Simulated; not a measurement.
**O2 (singlet): correlated methods under varied settings at distance O1–O2 = 1.326 Å**

Aim: run O2 (singlet) at one geometry under a spread of methods and options, and see what each costs and gives.

Program: an electronic-structure code, Gaussian basis. Level of theory: the settings change from run to run. These are calculated values, not measurements.

43 further runs of the same task are left out: 10 for a known fault of the program, 26 that didn't finish, 7 set aside as unsound or not needed.

**1. What is computed**

The geometry derives from a PBE0/def2-TZVP stationary point (not a proven minimum). One bond is set to the value named and the two fragments are kept rigid.

2 atoms, charge 0, spin multiplicity 1.

Atoms are counted from 1 here; the program's logs count them from 0.

Bond lengths: O1–O2 1.326 Å.

**2. CCSD on RHF/aug-cc-pVDZ**

in.yaml

```yaml
crystal:
  periodic: [false, false, false]
  atoms:
    - {symbol: O, position_ang: [0.000000, 0.000000, 0.000000]}
    - {symbol: O, position_ang: [0.000000, 0.000000, 1.326000]}
basis:
  gaussian: {orbitals: aug-cc-pVDZ}
magnetization: {spin_polarized: false}
correlation: {method: ccsd, electrons: outside_noble_gas}
accuracy: high
output: {forces: true}
```

The run is started by

```bash
> dft run in.yaml --threads 1 --pin off --events-out ev --progress --plain --max-ram 2393MiB
```

Standard output, shortened:

```text
Functional definition: HF
  name "HF"
  cite "Fock, Z. Phys. 61, 126 (1930) doi:10.1007/BF01340294"
  parent pbe
[...]
804 factors; integrals over basis functions are off by at most 3.2e-9 eV
[...]
mean field -4068.63163983 eV, -149.5194549463 hartree, gradient 1.9e-8 eV, S^2 0.000000; 2 other end points of the search recorded, 0 dependent functions left out; unrestricted orbitals would lower it
unrestricted determinant -4070.77978167 eV, -149.5983977028 hartree, S^2 1.0241
2 core orbitals not correlated: weight in the atoms' cores, before any rotation towards them, 1.000 or more for the frozen orbitals, at most 0.000 for the correlated occupied ones
reference -4068.63163983 eV, -149.5194549463 hartree; 6, 6 occupied and 38, 38 virtual orbitals, 804 factors
second order -11.78695109 eV of doubles, -0.00000000 eV of singles
cycle   1  -10.71584273 eV  change     1.1e0 eV  update   1.2e-1
[...]
cycle  27  -11.53076434 eV  change  -1.3e-10 eV  update  3.3e-10
WARN: the results are in doubt because among natural orbitals full CI differs from the method by -0.124 eV
[...]
Total energy: -4080.16240417 eV, -149.9432027200 hartree
Atom 0 at     0.000000     0.000000     0.000000 Å, force    -0.000000     0.000000     5.227352 eV/Å
Atom 1 at     0.000000     0.000000     1.326000 Å, force     0.000000    -0.000000    -5.227352 eV/Å
Dipole moment:    -0.000000     0.000000    -0.000000 e Å
In doubt: among natural orbitals full CI differs from the method by -0.124 eV
```

Run time: 2.6 s. Hardware: 1 thread of Arm Neoverse V2, shared host.

From the report: correlation -11.5308 eV; T1 0.019; largest double amplitude 0.21. The program marks this result as in doubt; its last lines say why.

**3. NEVPT4(SD)(2,5)/6-31G**

in.yaml

```yaml
crystal:
  periodic: [false, false, false]
  atoms:
    - {symbol: O, position_ang: [0.000000, 0.000000, 0.000000]}
    - {symbol: O, position_ang: [0.000000, 0.000000, 1.326000]}
basis:
  gaussian: {orbitals: 6-31G}
correlation: {method: fic_nevpt4_sd, electrons: all, active_space: {window: {electrons: 2, orbitals: 5}}}
```

Same command.

Standard output, shortened:

```text
Functional definition: HF
  name "HF"
  cite "Fock, Z. Phys. 61, 126 (1930) doi:10.1007/BF01340294"
  parent pbe
[...]
155 factors; integrals over basis functions are off by at most 9.8e-5 eV
[...]
mean field -4066.46655116 eV, -149.4398894050 hartree, gradient 6.3e-6 eV, S^2 0.000000; 2 other end points of the search recorded, 0 dependent functions left out; unrestricted orbitals would lower it
reference -4066.46655116 eV, -149.4398894050 hartree; 8, 8 occupied and 10, 10 virtual orbitals, 155 factors
state -4068.99330915 eV, -149.5327460485 hartree
state -4068.99330915 eV, -149.5327460485 hartree; corrected -4074.52757962 eV, -149.7361267370 hartree
WARN: 1 active orbitals are nearly empty or full. The corrections depend on them more than the energy does, and are more stable in an active space without them
Total energy: -4074.52757962 eV, -149.7361267370 hartree
```

It took 0.75 s on 1 thread of Arm Neoverse V2, shared host.

From the report: 7 determinants; active occupations 1.72, 0.28, 0.00, 0.00, 0.00. The report marks this result as in doubt.

**4. BCCD(T) on RHF/6-31++G****

in.yaml

```yaml
crystal:
  periodic: [false, false, false]
  atoms:
    - {symbol: O, position_ang: [0.000000, 0.000000, 0.000000]}
    - {symbol: O, position_ang: [0.000000, 0.000000, 1.326000]}
basis:
  gaussian: {orbitals: "6-31++G**"}
magnetization: {spin_polarized: false}
correlation: {method: bccd_t, electrons: valence, diis_vectors: 1}
```

Same command.

Standard output, shortened:

```text
Functional definition: HF
  name "HF"
  cite "Fock, Z. Phys. 61, 126 (1930) doi:10.1007/BF01340294"
  parent pbe
[...]
332 factors; integrals over basis functions are off by at most 1.4e-3 eV
[...]
mean field -4068.05071743 eV, -149.4981064418 hartree, gradient 1.1e-6 eV, S^2 0.000000; 2 other end points of the search recorded, 0 dependent functions left out; unrestricted orbitals would lower it
unrestricted determinant -4070.19466278 eV, -149.5768949800 hartree, S^2 1.0235
2 core orbitals not correlated: weight in the atoms' cores, before any rotation towards them, 1.000 or more for the frozen orbitals, at most 0.000 for the correlated occupied ones
reference -4068.05071743 eV, -149.4981064418 hartree; 6, 6 occupied and 30, 30 virtual orbitals, 332 factors
second order -11.12857276 eV of doubles, -0.00000000 eV of singles
cycle   1  -10.06952162 eV  change     1.1e0 eV  update   1.2e-1
[...]
cycle  29  -10.81946789 eV  change    1.4e-5 eV  update   3.9e-6
perturbative correction -0.55024665 eV, -0.0202211915 hartree
WARN: the results are in doubt because among natural orbitals full CI differs from the method by -0.092 eV
Total energy: -4079.42043198 eV, -149.9159357446 hartree
In doubt: among natural orbitals full CI differs from the method by -0.092 eV
```

Run time: 0.54 s. Hardware: 1 thread of Arm Neoverse V2, shared host.

From the report: correlation -11.3697 eV; largest double amplitude 0.22. Mind the lines of doubt at the end of the log.

**5. HF/def2-mTZVP**

in.yaml

```yaml
crystal:
  periodic: [false, false, false]
  atoms:
    - {symbol: O, position_ang: [0.000000, 0.000000, 0.000000]}
    - {symbol: O, position_ang: [0.000000, 0.000000, 1.326000]}
basis:
  gaussian: {orbitals: def2-mTZVP}
magnetization: {spin_polarized: false}
hamiltonian: {xc: hf}
accuracy: high
output: {orbitals: {seedname: orbitals}}
```

The command is unchanged.

Standard output:

```text
Functional definition: HF
  name "HF"
  cite "Fock, Z. Phys. 61, 126 (1930) doi:10.1007/BF01340294"
  parent pbe
  exchange = exact_x
  correlation = 0
775 factors; integrals over basis functions are off by at most 3.8e-9 eV
mean field evaluation 1: about -4068.9455 eV, gradient 1.7e1 eV
mean field evaluation 2: about -4068.9468 eV, gradient 1.7e1 eV
mean field evaluation 4: about -4069.5486 eV, gradient 1.3e0 eV
mean field evaluation 8: about -4069.5542 eV, gradient 6.1e-4 eV
mean field -4069.55417089 eV, -149.5533573375 hartree, gradient 1.2e-8 eV, S^2 0.000000; 0 other end points of the search recorded, 0 dependent functions left out
reference -4069.55417089 eV, -149.5533573375 hartree; 8, 8 occupied and 40, 40 virtual orbitals, 775 factors
Total energy: -4069.55417089 eV, -149.5533573375 hartree
```

Wall time 0.27 s (1 thread of Arm Neoverse V2, shared host).

**6. NEVPT2(10,6)/def2-SVP**

in.yaml

```yaml
crystal:
  periodic: [false, false, false]
  atoms:
    - {symbol: O, position_ang: [0.000000, 0.000000, 0.000000]}
    - {symbol: O, position_ang: [0.000000, 0.000000, 1.326000]}
basis:
  gaussian: {orbitals: def2-SVP}
correlation: {method: sc_nevpt2, electrons: valence, active_space: {window: {electrons: 10, orbitals: 6}, states: [{multiplicity: 1, weights: [0.5, 0.5, 1]}, {multiplicity: 3, weights: [1]}], root: 2}}
scf: {lower_state_search: off}
```

Same command.

Standard output, shortened:

```text
Functional definition: HF
  name "HF"
  cite "Fock, Z. Phys. 61, 126 (1930) doi:10.1007/BF01340294"
  parent pbe
[...]
435 factors; integrals over basis functions are off by at most 1.6e-7 eV
[...]
mean field -4064.41857863 eV, -149.3646278026 hartree, gradient 9.4e-7 eV, S^2 0.000000; 0 other end points of the search recorded, 0 dependent functions left out
reference -4064.41857863 eV, -149.3646278026 hartree; 8, 8 occupied and 20, 20 virtual orbitals, 435 factors
state -4067.02602305 eV, -149.4604496179 hartree
state -4067.02602305 eV, -149.4604496179 hartree
state -4066.66222094 eV, -149.4470801368 hartree
state -4067.02602305 eV, -149.4604496179 hartree; corrected -4074.67007255 eV, -149.7413632558 hartree
state -4067.02602305 eV, -149.4604496179 hartree; corrected -4074.67007255 eV, -149.7413632558 hartree
state -4066.66222094 eV, -149.4470801368 hartree; corrected -4074.11204663 eV, -149.7208561815 hartree
state -4067.63067110 eV, -149.4826700238 hartree
state -4067.63067110 eV, -149.4826700238 hartree; corrected -4075.60225877 eV, -149.7756204673 hartree
Total energy: -4074.11204663 eV, -149.7208561815 hartree
Checks for a lower state left out: stability, starts, cluster_reference, orbital_swaps, neighbouring_geometries, increment
```

Wall time 0.18 s (1 thread of Arm Neoverse V2, shared host).


**7. The runs in one table**

 † marks a result that the program doubts.

```
                                               level         correlated  functions  energy (eV)    time
                           CCSD on RHF/aug-cc-pVDZ †  outside noble gas         46   -4080.1624   2.6 s
                             NEVPT4(SD)(2,5)/6-31G †                all         18   -4074.5276  0.75 s
                          BCCD(T) on RHF/6-31++G** †            valence         38   -4079.4204  0.54 s
                                       HF/def2-mTZVP                            48   -4069.5542  0.27 s
NEVPT2(10,6)/def2-SVP (excited root 2 of an average)            valence         28   -4074.1120  0.18 s
```

**8. What came out**

```
quantity                                                         value
    runs                                                             5
quickest  NEVPT2(10,6)/def2-SVP (excited root 2 of an average), 0.18 s
 slowest                              CCSD on RHF/aug-cc-pVDZ †, 2.6 s
```

What this shows: Total energies in different bases, with other cores or another treatment of relativity can't be set against each other. CCSD on RHF/aug-cc-pVDZ † took 14 times as long as NEVPT2(10,6)/def2-SVP (excited root 2 of an average); the jobs differ in more than the method.

Huber and Herzberg's tables give the ground state of this molecule as 3Σg-; the runs here treat another spin state.
